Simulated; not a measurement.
Given:

InSb:
```
CELL_PARAMETERS angstrom
      0.00000     3.31767     3.31767
      3.31767     0.00000     3.31767
      3.31767     3.31767     0.00000
ATOMIC_POSITIONS crystal
  In 0.00000 0.00000 0.00000
  Sb 0.75000 0.75000 0.75000
```

This is the PBE-relaxed structure.

Question: All from DFT-PBE with PAW potentials, unless another level is named. Give the electronic character.

Answer: no gap, with almost no states at the Fermi level (zero-gap or semimetallic).

Question: What about the formation energy from the elements (no fitted shifts)?

Answer: -0.13 eV/atom.

Question: And the gap with spin–orbit coupling?

Answer: none (metallic).

Space group F-43m (zinc blende). Symmetry was held in the PBE relaxation. The measured gap is 0.26 eV (E0, Γ; static lattice; as given in arXiv:2302.06325), which this level misses. The references are the lowest solids computed at this level, not always the standard phases. Scalar-relativistic: spin–orbit coupling is off unless named, which matters more the heavier the elements.

Potentials: the earlier of the program's two PAW sets.
